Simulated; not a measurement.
System: CS, charge 0, singlet. CS (methanidylidynesulfanium, SMILES [C-]#[S+]).
B3LYP-D3(BJ)/def2-TZVP minimum from the program:
```xyz
2

C      0.0000     0.0000    -1.1142
S      0.0000     0.0000     0.4178
```

Total energies in hartree. Radicals and triplets start from unrestricted determinants; spin-orbit coupling is neglected. Correlated methods leave the cores frozen. No relativity. The T1 diagnostic of CS ([C-]#[S+], singlet) reaches 0.025 in the sets run.

| species | HF/cc-pV(T+d)Z | CCSD(T)/cc-pV(T+d)Z | HF/cc-pV(Q+d)Z | CCSD(T)/cc-pV(Q+d)Z | CCSD(T)/cc-pV(5+d)Z | CCSDT(Q)/cc-pV(5+d)Z |
|---|---|---|---|---|---|---|
| 1: CS (SMILES [C-]#[S+]) | -435.35520 | -435.69550 | -435.36101 | -435.72152 | -435.72979 | -435.73204 |
| 2: C (triplet) | -37.69157 | -37.78076 | -37.69331 | -37.78654 | -37.78824 | -37.78872 |
| 3: S (triplet) | -397.50938 | -397.65444 | -397.51264 | -397.66785 | -397.67178 | -397.67275 |

Work out the enthalpy of formation at 298 K (by atomisation, with harmonic B3LYP-D3(BJ) thermal terms and the atoms' measured values of the G2/97 table; no spin-orbit terms) in kJ/mol: take Hartree-Fock from cc-pV(Q+d)Z, extrapolate the CCSD(T) correlation energy as X^-3 (X = 3, 4), and add CCSDT(Q) - CCSD(T) in cc-pV(5+d)Z. The further terms named in the bracket sum to +0.37974 hartree. 1 hartree = 2625.5 kJ/mol.


Species 1: correlation (64·(-0.36051) - 27·(-0.34030))/37 = -0.37526; step -0.00225; E1 = -435.36101 + (-0.37526) + (-0.00225) = -435.73852
Species 2: correlation (64·(-0.09323) - 27·(-0.08919))/37 = -0.09618; step -0.00048; E2 = -37.69331 + (-0.09618) + (-0.00048) = -37.78997
Species 3: correlation (64·(-0.15521) - 27·(-0.14506))/37 = -0.16262; step -0.00097; E3 = -397.51264 + (-0.16262) + (-0.00097) = -397.67623
+1·E1 -1·E2 -1·E3 +0.37974 = 0.10742 hartree = 282.0 kJ/mol. Measured: 66.9 kcal/mol, 279.9 kJ/mol (G2/97 table in ASE (Curtiss et al.)); atomic spin-orbit terms, which the calculations lack, would raise the computed values. The composite differs from it by +2.1 kJ/mol; core, relativistic and spin-orbit terms are not in it.
